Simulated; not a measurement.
**NS (doublet): wave-function methods side by side at distance N1–S2 = 1.649 Å, cc-pVDZ**

How much of the correlation energy of NS (doublet) does each wave-function method recover here?

Program: an electronic-structure code, Gaussian basis. Level of theory: cc-pVDZ, core rule «outside noble gas», up to 6 orbitals frozen. These are calculated values, not measurements.

Plan: UHF; CCSD(T) on ROHF; CCSD(T) on UHF; BCCD(T) on ROHF; CISD; CCSDT(Q) on ROHF; CCSDT(Q) on UHF; CASSCF and MRCISD+Q, 3 electrons in 3 orbitals; CASSCF and NEVPT2, 3 electrons in 3 orbitals; CASSCF and MRCISD+Q, 11 electrons in 8 orbitals; CASSCF and NEVPT2, 11 electrons in 8 orbitals.

27 further runs of the same task are left out: 7 for a known fault of the program, 17 that didn't finish, 3 set aside as unsound or not needed.

## 1. What is computed

The geometry derives from a PBE0/def2-TZVP stationary point (not a proven minimum). One bond is set to the value named and the two fragments are kept rigid.

2 atoms, charge 0, spin multiplicity 2.

Atoms are counted from 1 here; the program's logs count them from 0.

Bond lengths: N1–S2 1.649 Å.

In the tables R marks a restricted open-shell determinant and U an unrestricted one; 'pair' is the active space of 3 electrons in 3 orbitals; 'valence' is the active space of 11 electrons in 8 orbitals; energies count from the table's Hartree-Fock row.

## 2. UHF

Contents of in.yaml:

```yaml
crystal:
  periodic: [false, false, false]
  atoms:
    - {symbol: N, position_ang: [0.000000, 0.000000, 0.000000]}
    - {symbol: S, position_ang: [0.000000, 0.000000, 1.649000]}
basis:
  gaussian: {orbitals: cc-pVDZ}
magnetization: {spin_polarized: true, initial_magnetization: 1}
hamiltonian: {xc: hf}
output: {orbitals: {seedname: orbitals}}
```

Command:

```console
dft run in.yaml --threads 1 --pin off --events-out ev --progress --plain --max-ram 2393MiB
```

Output:

```text
Functional definition: HF
  name "HF"
  cite "Fock, Z. Phys. 61, 126 (1930) doi:10.1007/BF01340294"
  parent pbe
  exchange = exact_x
  correlation = 0
332 factors; integrals over basis functions are off by at most 1.2e-3 eV
mean field evaluation 1: about -12295.3695 eV, gradient 1.1e1 eV
mean field evaluation 2: about -12295.4034 eV, gradient 1.1e1 eV
mean field evaluation 4: about -12296.2687 eV, gradient 2.5e0 eV
mean field evaluation 8: about -12296.4443 eV, gradient 9.9e-1 eV
mean field evaluation 16: about -12297.3183 eV, gradient 2.1e-5 eV
mean field evaluation 32: about -12297.3183 eV, gradient 2.1e-5 eV
mean field evaluation 64: about -12282.0684 eV, gradient 7.0e0 eV
mean field -12297.31828908 eV, -451.9181117021 hartree, gradient 2.0e-5 eV, S^2 1.452801; 3 other end points of the search recorded, 0 dependent functions left out
reference -12297.31828908 eV, -451.9181117021 hartree; 12, 11 occupied and 20, 21 virtual orbitals, 332 factors
Total energy: -12297.31828908 eV, -451.9181117021 hartree
```

It took 1.3 s on 1 thread of Intel Xeon Platinum 8488C, shared host.

From the report: ⟨S²⟩ of the determinant 1.453 (pure doublet: 0.75). The determinant is far from a pure spin state, so its energy mixes those of several spin states (harmless only where they are near-degenerate, as at dissociation).

## 3. CCSD(T) on ROHF

Contents of in.yaml:

```yaml
crystal:
  periodic: [false, false, false]
  atoms:
    - {symbol: N, position_ang: [0.000000, 0.000000, 0.000000]}
    - {symbol: S, position_ang: [0.000000, 0.000000, 1.649000]}
basis:
  gaussian: {orbitals: cc-pVDZ}
magnetization: {spin_polarized: false, initial_magnetization: 1}
correlation: {method: ccsd_t, electrons: outside_noble_gas}
```

Same command.

Output, cut to the lines that bear on the results:

```text
Functional definition: HF
  name "HF"
  cite "Fock, Z. Phys. 61, 126 (1930) doi:10.1007/BF01340294"
  parent pbe
[...]
332 factors; integrals over basis functions are off by at most 1.2e-3 eV
[...]
mean field -12296.26117277 eV, -451.8792633943 hartree, gradient 1.4e-6 eV, S^2 0.750000; 8 other end points of the search recorded, 0 dependent functions left out
[...]
determinant -12296.26117277 eV, -451.8792633943 hartree, with singles and doubles -12304.72546548 eV, -452.1903204137 hartree
determinant -12292.80382519 eV, -451.7522082139 hartree, with singles and doubles -12299.99106933 eV, -452.0163345644 hartree
determinant -12291.79129180 eV, -451.7149982984 hartree, with singles and doubles -12299.79079226 eV, -452.0089745179 hartree
determinant -12296.12725160 eV, -451.8743418820 hartree, with singles and doubles -12304.71546877 eV, -452.1899530415 hartree
determinant -12296.12725160 eV, -451.8743418820 hartree, with singles and doubles -12304.71661778 eV, -452.1899952668 hartree
determinant -12296.26117277 eV, -451.8792633943 hartree, with singles and doubles -12304.72588976 eV, -452.1903360057 hartree
unrestricted determinant -12297.31828908 eV, -451.9181117021 hartree, S^2 1.4528
6 core orbitals not correlated: weight in the atoms' cores, before any rotation towards them, 1.000 or more for the frozen orbitals, at most 0.000 for the correlated occupied ones
reference -12296.26117277 eV, -451.8792633943 hartree; 6, 5 occupied and 20, 21 virtual orbitals, 332 factors
second order -7.89858536 eV of doubles, -0.11306693 eV of singles
cycle   1  -8.46471586 eV  change    1.1e-6 eV  update   2.6e-6
perturbative correction -0.45654255 eV, -0.0167776291 hartree
Total energy: -12305.18243118 eV, -452.2071135937 hartree
```

Wall time 1.9 s (1 thread of Intel Xeon Platinum 8488C, shared host).

From the report: correlation -8.9213 eV; T1 0.051; largest double amplitude 0.18.

## 4. CCSD(T) on UHF

in.yaml, as its differences from that of step 3:

```diff
@@ -7,3 +7,3 @@
   gaussian: {orbitals: cc-pVDZ}
-magnetization: {spin_polarized: false, initial_magnetization: 1}
+magnetization: {spin_polarized: true, initial_magnetization: 1}
 correlation: {method: ccsd_t, electrons: outside_noble_gas}
```

Launched as before.

Output, cut to the lines that bear on the results:

```text
Functional definition: HF
  name "HF"
  cite "Fock, Z. Phys. 61, 126 (1930) doi:10.1007/BF01340294"
  parent pbe
[...]
332 factors; integrals over basis functions are off by at most 1.2e-3 eV
[...]
mean field -12297.31828908 eV, -451.9181117021 hartree, gradient 2.2e-6 eV, S^2 1.452800; 10 other end points of the search recorded, 0 dependent functions left out
determinant -12297.31828908 eV, -451.9181117021 hartree, with singles and doubles -12304.70330178 eV, -452.1895059129 hartree
determinant -12296.73991883 eV, -451.8968569873 hartree, with singles and doubles -12304.62355114 eV, -452.1865751310 hartree
determinant -12295.13782080 eV, -451.8379809706 hartree, with singles and doubles -12301.68432885 eV, -452.0785607040 hartree
determinant -12297.31828908 eV, -451.9181117021 hartree, with singles and doubles -12304.74215425 eV, -452.1909337150 hartree
determinant -12296.73991883 eV, -451.8968569873 hartree, with singles and doubles -12304.69308177 eV, -452.1891303346 hartree
determinant -12296.41817098 eV, -451.8850329719 hartree, with singles and doubles -12304.72407761 eV, -452.1902694107 hartree
determinant -12296.41817098 eV, -451.8850329719 hartree, with singles and doubles -12304.72559177 eV, -452.1903250548 hartree
6 core orbitals not correlated: weight in the atoms' cores, before any rotation towards them, 1.000 or more for the frozen orbitals, at most 0.000 for the correlated occupied ones
reference -12297.31828908 eV, -451.9181117021 hartree; 6, 5 occupied and 20, 21 virtual orbitals, 332 factors
second order -5.97489703 eV of doubles, -0.00000000 eV of singles
cycle   1  -7.42386561 eV  change   -4.4e-7 eV  update   1.4e-6
perturbative correction -0.37306464 eV, -0.0137098725 hartree
Total energy: -12305.11521933 eV, -452.2046436036 hartree
```

Run time: 2.2 s. Hardware: 1 thread of Intel Xeon Platinum 8488C, shared host.

From the report: ⟨S²⟩ of the determinant 1.453 (pure doublet: 0.75); correlation -7.7969 eV; T1 0.094; largest double amplitude 0.20. The determinant is far from a pure spin state, so its energy mixes those of several spin states (harmless only where they are near-degenerate, as at dissociation).

## 5. BCCD(T) on ROHF

Contents of in.yaml:

```yaml
crystal:
  periodic: [false, false, false]
  atoms:
    - {symbol: N, position_ang: [0.000000, 0.000000, 0.000000]}
    - {symbol: S, position_ang: [0.000000, 0.000000, 1.649000]}
basis:
  gaussian: {orbitals: cc-pVDZ}
magnetization: {spin_polarized: false, initial_magnetization: 1}
correlation: {method: bccd_t, electrons: outside_noble_gas}
```

Same command.

Output, cut to the lines that bear on the results:

```text
Functional definition: HF
  name "HF"
  cite "Fock, Z. Phys. 61, 126 (1930) doi:10.1007/BF01340294"
  parent pbe
[...]
332 factors; integrals over basis functions are off by at most 1.2e-3 eV
[...]
mean field -12296.26117277 eV, -451.8792633943 hartree, gradient 1.4e-6 eV, S^2 0.750000; 8 other end points of the search recorded, 0 dependent functions left out
[...]
determinant -12296.26117277 eV, -451.8792633943 hartree, with singles and doubles -12304.72546548 eV, -452.1903204137 hartree
determinant -12292.80382519 eV, -451.7522082139 hartree, with singles and doubles -12299.99106933 eV, -452.0163345644 hartree
determinant -12291.79129180 eV, -451.7149982984 hartree, with singles and doubles -12299.79079226 eV, -452.0089745179 hartree
determinant -12296.12725160 eV, -451.8743418820 hartree, with singles and doubles -12304.71546877 eV, -452.1899530415 hartree
determinant -12296.12725160 eV, -451.8743418820 hartree, with singles and doubles -12304.71661778 eV, -452.1899952668 hartree
determinant -12296.26117277 eV, -451.8792633943 hartree, with singles and doubles -12304.72588976 eV, -452.1903360057 hartree
unrestricted determinant -12297.31828908 eV, -451.9181117021 hartree, S^2 1.4528
6 core orbitals not correlated: weight in the atoms' cores, before any rotation towards them, 1.000 or more for the frozen orbitals, at most 0.000 for the correlated occupied ones
reference -12296.26117277 eV, -451.8792633943 hartree; 6, 5 occupied and 20, 21 virtual orbitals, 332 factors
second order -7.89858536 eV of doubles, -0.11306693 eV of singles
cycle   1  -8.36351086 eV  change    1.0e-1 eV  update   4.3e-2
[...]
cycle  15  -8.40251890 eV  change   -4.6e-6 eV  update   3.6e-6
perturbative correction -0.51893058 eV, -0.0190703471 hartree
Total energy: -12305.18262226 eV, -452.2071206155 hartree
```

Run time: 2.2 s. Hardware: 1 thread of Intel Xeon Platinum 8488C, shared host.

From the report: correlation -8.9214 eV; largest double amplitude 0.17.

## 6. CISD

in.yaml, as its differences from that of step 5:

```diff
@@ -8,2 +8,2 @@
 magnetization: {spin_polarized: false, initial_magnetization: 1}
-correlation: {method: bccd_t, electrons: outside_noble_gas}
+correlation: {active_space: {ras: {orbitals: [5, 1, 20], electrons: 11, max_holes: 2, max_particles: 2}, fixed_orbitals: true}}
```

Same command.

Output:

```text
Functional definition: HF
  name "HF"
  cite "Fock, Z. Phys. 61, 126 (1930) doi:10.1007/BF01340294"
  parent pbe
  exchange = exact_x
  correlation = 0
332 factors; integrals over basis functions are off by at most 1.2e-3 eV
mean field evaluation 1: about -12295.2825 eV, gradient 1.3e1 eV
mean field evaluation 2: about -12295.3158 eV, gradient 1.3e1 eV
mean field evaluation 4: about -12296.0771 eV, gradient 2.4e0 eV
mean field evaluation 8: about -12296.2487 eV, gradient 7.0e-1 eV
mean field evaluation 16: about -12296.2612 eV, gradient 1.9e-6 eV
mean field evaluation 32: about -12296.2612 eV, gradient 4.1e-6 eV
mean field evaluation 64: about -12293.9393 eV, gradient 2.0e1 eV
mean field evaluation 96: about -12291.7815 eV, gradient 9.7e-1 eV
mean field -12296.26117277 eV, -451.8792633943 hartree, gradient 1.4e-6 eV, S^2 0.750000; 8 other end points of the search recorded, 0 dependent functions left out
reference -12296.26117277 eV, -451.8792633943 hartree; 12, 11 occupied and 20, 21 virtual orbitals, 332 factors
state -12303.93057439 eV, -452.1611087052 hartree
Total energy: -12303.93057439 eV, -452.1611087052 hartree
```

It took 1.3 s on 1 thread of Intel Xeon Platinum 8488C, shared host.

From the report: 7,006 determinants.

## 7. CCSDT(Q) on ROHF

in.yaml, as its differences from that of step 6:

```diff
@@ -8,2 +8,2 @@
 magnetization: {spin_polarized: false, initial_magnetization: 1}
-correlation: {active_space: {ras: {orbitals: [5, 1, 20], electrons: 11, max_holes: 2, max_particles: 2}, fixed_orbitals: true}}
+correlation: {method: ccsdt_q, electrons: outside_noble_gas}
```

Launched as before.

Output, cut to the lines that bear on the results:

```text
Functional definition: HF
  name "HF"
  cite "Fock, Z. Phys. 61, 126 (1930) doi:10.1007/BF01340294"
  parent pbe
[...]
581 factors; integrals over basis functions are off by at most 1.4e-7 eV
[...]
mean field -12296.26124052 eV, -451.8792658838 hartree, gradient 1.4e-6 eV, S^2 0.750000; 8 other end points of the search recorded, 0 dependent functions left out
[...]
determinant -12296.26124052 eV, -451.8792658838 hartree, with singles and doubles -12304.72554517 eV, -452.1903233423 hartree
determinant -12292.80388298 eV, -451.7522103378 hartree, with singles and doubles -12299.99115503 eV, -452.0163377138 hartree
determinant -12291.79133493 eV, -451.7149998832 hartree, with singles and doubles -12299.79086986 eV, -452.0089773698 hartree
determinant -12296.12731920 eV, -451.8743443660 hartree, with singles and doubles -12304.71554703 eV, -452.1899559175 hartree
determinant -12296.12731920 eV, -451.8743443660 hartree, with singles and doubles -12304.71669773 eV, -452.1899982050 hartree
determinant -12296.26124052 eV, -451.8792658838 hartree, with singles and doubles -12304.72596948 eV, -452.1903389357 hartree
unrestricted determinant -12297.31835537 eV, -451.9181141380 hartree, S^2 1.4528
6 core orbitals not correlated: weight in the atoms' cores, before any rotation towards them, 1.000 or more for the frozen orbitals, at most 0.000 for the correlated occupied ones
reference -12296.26124052 eV, -451.8792658838 hartree; 6, 5 occupied and 20, 21 virtual orbitals, 581 factors
second order -7.89862143 eV of doubles, -0.11306767 eV of singles
cycle   1  -7.79535935 eV  change    2.2e-1 eV  update   1.6e-1
[...]
cycle  22  -8.94632850 eV  change   -1.7e-7 eV  update   7.3e-7
perturbative correction -0.05508914 eV, -0.0020244887 hartree
Total energy: -12305.26265816 eV, -452.2100618807 hartree
```

It took 8.5 s on 1 thread of Intel Xeon Platinum 8488C, shared host.

From the report: correlation -9.0014 eV; T1 0.049; largest double amplitude 0.21.

(Continued in part 2 of 2.)
